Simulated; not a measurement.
**The cluster TaO2 (doublet): a spread of methods and bases**

Aim: run the cluster TaO2 (doublet) under a spread of inputs, and see what each costs and gives.

Method: the settings change from run to run; program: unnamed code, Gaussian basis.

## 1. The molecule

The geometry comes from an earlier relaxation with PBE0-D4 in a triple-zeta def2 set; it is a stationary point. Ta takes a core potential in def2 sets; no spin-orbit term is included.

3 atoms, charge 0, spin multiplicity 2.

Atoms are counted from 1 here; the program's logs count them from 0.

Bond lengths: Ta1–O2 1.719 Å, Ta1–O3 1.719 Å. Angles: O2–Ta1–O3 105.4°.

Geometry (Å):

```
Ta    0.6754   -0.1537   -0.0474
O    -0.6284   -1.2501    0.1842
O    -0.0470    1.4038   -0.1368
```

## 2. BHLYP/def2-SVPD

Set apart from the defaults: D4 dispersion.

Input file in.yaml:

```yaml
crystal:
  periodic: [false, false, false]
  atoms:
    - {symbol: Ta, position_ang: [0.675371, -0.153704, -0.047427]}
    - {symbol: O, position_ang: [-0.628407, -1.250092, 0.184179]}
    - {symbol: O, position_ang: [-0.046964, 1.403796, -0.136762]}
basis:
  gaussian: {orbitals: def2-SVPD}
magnetization: {spin_polarized: true, initial_magnetization: 1}
hamiltonian: {xc: {name: BHLYP}, dispersion: d4}
scf: {omitted_lower_state_checks: [starts]}
output: {forces: true}
```

Started as:

```sh
$ dft run in.yaml --threads 4 --pin off --events-out ev --progress --plain --max-ram 3916MiB
```

The log of the run:

```text
Functional definition: BHLYP
  name "BHLYP"
  cite "Becke, J. Chem. Phys. 98, 1372 (1993) doi:10.1063/1.464304"
  cite "Becke, Phys. Rev. A 38, 3098 (1988) doi:10.1103/PhysRevA.38.3098"
  cite "Lee, Yang & Parr, Phys. Rev. B 37, 785 (1988) doi:10.1103/PhysRevB.37.785"
  parameter a = 0.5
  exchange = (1 - a)*b88_x + a*exact_x
  correlation = lyp_c
these checks for a lower state are left out or cut short: starts
762 factors; integrals over basis functions are off by at most 3.8e-4 eV
mean field evaluation 1: about -5619.5033 eV, gradient 6.6e1 eV
mean field evaluation 2: about -5372.4524 eV, gradient 2.3e2 eV
mean field evaluation 4: about -5637.1836 eV, gradient 3.3e0 eV
mean field evaluation 8: about -5637.4173 eV, gradient 5.6e-1 eV
mean field evaluation 16: about -5637.4220 eV, gradient 4.6e-3 eV
mean field -5637.42197795 eV, -207.1714365078 hartree, gradient 5.5e-5 eV, S^2 0.756594; 0 other end points of the search recorded, 0 dependent functions left out
the calculation of the forces begins
reference -5637.42211685 eV, -207.1714416122 hartree; 15, 14 occupied and 66, 67 virtual orbitals, 762 factors
Total energy: -5637.50860965 eV, -207.1746201642 hartree
Atom 0 at     0.675371    -0.153704    -0.047427 Å, force    -0.143130     0.032574     0.010050 eV/Å
Atom 1 at    -0.628407    -1.250092     0.184179 Å, force     0.058523    -0.075814     0.002174 eV/Å
Atom 2 at    -0.046964     1.403796    -0.136762 Å, force     0.084607     0.043240    -0.012224 eV/Å
Dipole moment:     1.246323    -0.283642    -0.087515 e Å
Checks for a lower state left out: starts
```

Wall time 1.6 s (4 threads of Arm Neoverse V1, shared host).

Largest force 0.147 eV/Å, dipole 6.15 D, ⟨S²⟩ 0.757.

## 3. CAM-B3LYP/def2-mTZVP

Set apart from the defaults: a grid of angular degree 47, D3(BJ) dispersion.

Edit in.yaml of step 2 so:

```diff
@@ -7,6 +7,5 @@
 basis:
-  gaussian: {orbitals: def2-SVPD}
+  gaussian: {orbitals: def2-mTZVP, final_grid: {core_spheres: 20, valence_spheres: 16, degree: 47}}
 magnetization: {spin_polarized: true, initial_magnetization: 1}
-hamiltonian: {xc: {name: BHLYP}, dispersion: d4}
+hamiltonian: {xc: {name: CAM-B3LYP}, dispersion: d3bj}
 scf: {omitted_lower_state_checks: [starts]}
-output: {forces: true}
```

Launched as before.

The log of the run, cut to the lines that bear on the results:

```text
Functional definition: CAM-B3LYP
  name "CAM-B3LYP"
  cite "Yanai, Tew & Handy, Chem. Phys. Lett. 393, 51 (2004) doi:10.1016/j.cplett.2004.06.011"
  cite "Iikura, Tsuneda, Yanai & Hirao, J. Chem. Phys. 115, 3540 (2001) doi:10.1063/1.1383587"
  cite "Becke, Phys. Rev. A 38, 3098 (1988) doi:10.1103/PhysRevA.38.3098"
  cite "Lee, Yang & Parr, Phys. Rev. B 37, 785 (1988) doi:10.1103/PhysRevB.37.785"
  cite "Vosko, Wilk & Nusair, Can. J. Phys. 58, 1200 (1980) doi:10.1139/p80-159"
[...]
  # Exact exchange under (alpha + beta erf(omega r))/r, Becke's under what is left of 1/r.
[...]
668 factors; their error is unknown
222 factors; integrals over basis functions are off by at most 2.1e-5 eV
[...]
mean field -5644.94295482 eV, -207.4478273100 hartree, gradient 2.5e-5 eV, S^2 0.755091; 0 other end points of the search recorded, 0 dependent functions left out
reference -5644.94305491 eV, -207.4478309882 hartree; 15, 14 occupied and 69, 70 virtual orbitals, 668 factors
Total energy: -5644.98363339 eV, -207.4493222197 hartree
Checks for a lower state left out: starts
```

Run time: 1.6 s. Hardware: 4 threads of Arm Neoverse V1, shared host.

⟨S²⟩ 0.755.

## 4. wPBEh/def2-mTZVPP


Input file in.yaml:

```yaml
crystal:
  periodic: [false, false, false]
  atoms:
    - {symbol: Ta, position_ang: [0.721401, -0.202540, -0.072704]}
    - {symbol: O, position_ang: [-0.793898, -1.421645, 0.222418]}
    - {symbol: O, position_ang: [-0.044360, 1.454513, -0.109605]}
basis:
  gaussian: {orbitals: def2-mTZVPP}
magnetization: {spin_polarized: false, initial_magnetization: 1}
hamiltonian: {xc: {name: wPBEh}}
scf: {omitted_lower_state_checks: [starts]}
output: {forces: true}
```

The command is unchanged.

The log of the run, cut to the lines that bear on the results:

```text
Functional definition: wPBEh
  name "wPBEh"
  cite "Heyd, Scuseria & Ernzerhof, J. Chem. Phys. 118, 8207 (2003) doi:10.1063/1.1564060"
  cite "Krukau, Vydrov, Izmaylov & Scuseria, J. Chem. Phys. 125, 224106 (2006) doi:10.1063/1.2404663"
  cite "Heyd & Scuseria, J. Chem. Phys. 120, 7274 (2004) doi:10.1063/1.1668634"
  cite "Ernzerhof & Perdew, J. Chem. Phys. 109, 3313 (1998) doi:10.1063/1.476928"
  cite "Perdew, Burke & Ernzerhof, Phys. Rev. Lett. 77, 3865 (1996) doi:10.1103/PhysRevLett.77.3865"
  parent pbe
[...]
713 factors; their error is unknown
69 factors; integrals over basis functions are off by at most 4.9e-6 eV
[...]
mean field -5642.00162016 eV, -207.3397352548 hartree, gradient 8.1e-5 eV, S^2 0.750000; 0 other end points of the search recorded, 0 dependent functions left out
[...]
reference -5642.00166125 eV, -207.3397367647 hartree; 15, 14 occupied and 69, 70 virtual orbitals, 713 factors
Total energy: -5642.00166125 eV, -207.3397367647 hartree
Atom 0 at     0.721401    -0.202540    -0.072704 Å, force    -7.865455    -0.043340     1.017527 eV/Å
Atom 1 at    -0.793898    -1.421645     0.222418 Å, force     5.635224     4.190763    -1.069457 eV/Å
Atom 2 at    -0.044360     1.454513    -0.109605 Å, force     2.230231    -4.147422     0.051929 eV/Å
Dipole moment:     1.332833    -0.188091    -0.156429 e Å
Checks for a lower state left out: starts
```

It took 1.3 s on 4 threads of Arm Neoverse V1, shared host.

Largest force 7.931 eV/Å, dipole 6.51 D.

## 5. All runs side by side

| level | charge | multiplicity | geometry | functions | energy (eV) | time |
| --- | --- | --- | --- | --- | --- | --- |
| BHLYP/def2-SVPD | 0 | 2 | relaxed | 81 | -5637.509 | 1.6 s |
| CAM-B3LYP/def2-mTZVP | 0 | 2 | relaxed | 84 | -5644.984 | 1.6 s |
| wPBEh/def2-mTZVPP | 0 | 2 | shaken | 84 | -5642.002 | 1.3 s |

## 6. Outcome

| quantity | value |
| --- | --- |
| runs | 3 |
| quickest | wPBEh/def2-mTZVPP, 1.3 s |
| slowest | CAM-B3LYP/def2-mTZVP, 1.6 s |
| spread of total energies, same state and geometry | 7.5 eV |

What this shows: The times lie within a factor of two. Total energies at one charge and spin differ by 7 eV between levels, so only differences within one level mean anything. At the PBE0-D4/def2-TZVP geometry and in the same state, the sound runs without point charges leave forces up to 0.15 eV/Å (BHLYP/def2-SVPD), against 7.9 eV/Å where the atoms were moved.
